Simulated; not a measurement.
# BH4+ (triplet): trial inputs and their diagnosis

3 inputs are run for BH4+ (triplet) as typed; the log has to tell whether the result can be used and what must change.

Program: an electronic-structure code, Gaussian basis. Level of theory: the settings change from run to run. These are calculated values, not measurements.

## (1) The geometry

The geometry is a PBE0/def2-TZVP stationary point (not a proven minimum) of the parent state, kept for this charge and spin.

5 atoms, charge 1, spin multiplicity 3.

Atoms are counted from 1 here; the program's logs count them from 0.

Bond lengths: B1–H2 1.220 Å, B1–H3 1.220 Å, B1–H4 1.220 Å, B1–H5 1.220 Å. Angles: H2–B1–H3 96.8°, H2–B1–H4 96.8°, H2–B1–H5 139.9°, H3–B1–H4 139.9°, H3–B1–H5 96.8°, H4–B1–H5 96.8°.

As a file:

```xyz
5
charge 1, multiplicity 3
B     0.0000    0.0000    0.0000
H     0.4147    0.8125    0.8107
H    -0.4243   -0.8077    0.8105
H    -0.4128    0.8086   -0.8154
H     0.4225   -0.8134   -0.8057
```

## (2) Try 1

in.yaml reads:

```yaml
crystal:
  periodic: [false, false, false]
  atoms:
    - {symbol: B, position_ang: [0.000000, 0.000000, 0.000000]}
    - {symbol: H, position_ang: [0.414685, 0.812495, 0.810653]}
    - {symbol: H, position_ang: [-0.424327, -0.807694, 0.810461]}
    - {symbol: H, position_ang: [-0.412812, 0.808646, -0.815443]}
    - {symbol: H, position_ang: [0.422454, -0.813448, -0.805671]}
basis:
  gaussian: {orbitals: 6-31G}
total_charge: 1
magnetization: {spin_polarized: false, initial_magnetization: 2}
correlation: {method: fic_mrcisd_q, electrons: outside_noble_gas, active_space: {window: {electrons: 4, orbitals: 3}, states: [{multiplicity: 3, weights: [1, 0.5, 1, 1]}]}}
```

Started as:

```
$ dft run in.yaml --threads 1 --pin off --events-out ev --progress --plain --max-ram 2393MiB
```

Standard output:

```text
Functional definition: HF
  name "HF"
  cite "Fock, Z. Phys. 61, 126 (1930) doi:10.1007/BF01340294"
  parent pbe
  exchange = exact_x
  correlation = 0
394 factors; integrals over basis functions are off by at most 6.2e-8 eV
mean field evaluation 1: about -717.9615 eV, gradient 1.0e1 eV
mean field evaluation 2: about -717.9634 eV, gradient 1.0e1 eV
mean field evaluation 4: about -718.6046 eV, gradient 7.9e-1 eV
mean field evaluation 8: about -718.6183 eV, gradient 1.1e-5 eV
mean field evaluation 16: about -718.6183 eV, gradient 1.2e-5 eV
mean field -718.61832009 eV, -26.4087361662 hartree, gradient 1.2e-6 eV, S^2 2.000000; 5 other end points of the search recorded, 0 dependent functions left out
reference -718.61832009 eV, -26.4087361662 hartree; 5, 3 occupied and 12, 14 virtual orbitals, 394 factors
Error: 4 states are sought, and the space of determinants holds 3 states of this symmetry and spin
```

Run time: 0.18 s. Hardware: 1 thread of Intel Xeon Platinum 8259CL at 2.50GHz, shared host.

Diagnosis: The run stopped with an error. It says: «4 states are sought, and the space of determinants holds 3 states of this symmetry and spin». Cure: ask for fewer states or enlarge the space.

## (3) Try 2

in.yaml reads:

```yaml
crystal:
  periodic: [false, false, false]
  atoms:
    - {symbol: B, position_ang: [0.000000, 0.000000, 0.000000]}
    - {symbol: H, position_ang: [0.414685, 0.812495, 0.810653]}
    - {symbol: H, position_ang: [-0.424327, -0.807694, 0.810461]}
    - {symbol: H, position_ang: [-0.412812, 0.808646, -0.815443]}
    - {symbol: H, position_ang: [0.422454, -0.813448, -0.805671]}
basis:
  gaussian: {orbitals: cc-pVDZ}
total_charge: 1
magnetization: {spin_polarized: false, initial_magnetization: 2}
correlation: {method: ccsd_t, frozen_orbitals: {B: 0}}
scf: {lower_state_search: full}
output: {forces: true}
```

Launched as before.

Standard output:

```text
Functional definition: HF
  name "HF"
  cite "Fock, Z. Phys. 61, 126 (1930) doi:10.1007/BF01340294"
  parent pbe
  exchange = exact_x
  correlation = 0
Error: "frozen_orbitals" has no count for H
```

It took 0.03 s on 1 thread of Intel Xeon Platinum 8259CL at 2.50GHz, shared host.

Diagnosis: The run was refused. The frozen-orbital counts are incomplete or too large. Fix: leave frozen_orbitals out, or give each element a count that its core has.

## (4) Try 3

in.yaml reads:

```yaml
crystal:
  periodic: [false, false, false]
  atoms:
    - {symbol: B, position_ang: [0.414685, 1.112495, 1.110653]}
    - {symbol: H, position_ang: [0.414685, 0.812495, 0.810653]}
    - {symbol: H, position_ang: [-0.424327, -0.807694, 0.810461]}
    - {symbol: H, position_ang: [-0.412812, 0.808646, -0.815443]}
    - {symbol: H, position_ang: [0.422454, -0.813448, -0.805671]}
basis:
  gaussian: {orbitals: cc-pVDZ}
total_charge: 1
magnetization: {spin_polarized: false, initial_magnetization: 2}
correlation: {method: fic_nevpt4_sd, electrons: outside_noble_gas, active_space: {window: {electrons: 4, orbitals: 4}, states: [{multiplicity: 3, weights: [1, 0.5, 1, 0.5]}], root: 1}}
scf: {lower_state_search: off}
```

Same command.

Standard output, shortened:

```text
Functional definition: HF
  name "HF"
  cite "Fock, Z. Phys. 61, 126 (1930) doi:10.1007/BF01340294"
  parent pbe
[...]
616 factors; integrals over basis functions are off by at most 2.3e-7 eV
[...]
a density is far from that of the atoms, so the factors are made again for it
630 factors; integrals over basis functions are off by at most 2.0e-7 eV
[...]
mean field -670.70563142 eV, -24.6479773342 hartree, gradient 2.3e-6 eV, S^2 2.000000; 1 other end points of the search recorded, 0 dependent functions left out
reference -670.70563142 eV, -24.6479773342 hartree; 5, 3 occupied and 29, 31 virtual orbitals, 630 factors
state -672.68599115 eV, -24.7207542117 hartree
state -671.74479805 eV, -24.6861660033 hartree
state -671.25220964 eV, -24.6680637130 hartree
state -666.87728920 eV, -24.5072883523 hartree
state -672.68599115 eV, -24.7207542117 hartree; corrected -674.41776970 eV, -24.7843958998 hartree
state -671.74479805 eV, -24.6861660033 hartree; corrected -673.36667314 eV, -24.7457688135 hartree
state -671.25220964 eV, -24.6680637130 hartree; corrected -672.76940207 eV, -24.7238195066 hartree
state -666.87728920 eV, -24.5072883523 hartree; corrected -670.80460861 eV, -24.6516146787 hartree
Total energy: -673.36667314 eV, -24.7457688135 hartree
Checks for a lower state left out: stability, starts, cluster_reference, orbital_swaps, neighbouring_geometries, increment
```

It took 0.99 s on 1 thread of Intel Xeon Platinum 8259CL at 2.50GHz, shared host.

What is wrong: The run converged, which proves nothing about the input. One atom lies on top of another. The shortest distance is 0.42 Å, against 1.22 Å in the geometry of step 1. Its energy belongs to another geometry. Fix: restore its position. The input holds other settings too (excited root 1 of an average).

## (5) How the runs ended

```
try                    level                ended                                                                                        cause    time
  1      MRCISD+Q(4,3)/6-31G  stopped by an error  4 states are sought, and the space of determinants holds 3 states of this symmetry and spin  0.18 s
  2  CCSD(T) on ROHF/cc-pVDZ              refused                                        the frozen-orbital counts are incomplete or too large  0.03 s
  3  NEVPT4(SD)(4,4)/cc-pVDZ            converged                                                              one atom lies on top of another  0.99 s
```

1 stopped by an error, 1 refused, 1 converged. The input that converges on a wrong geometry or spin is the dangerous one: no error points at it, so geometry and ⟨S²⟩ have to be checked.
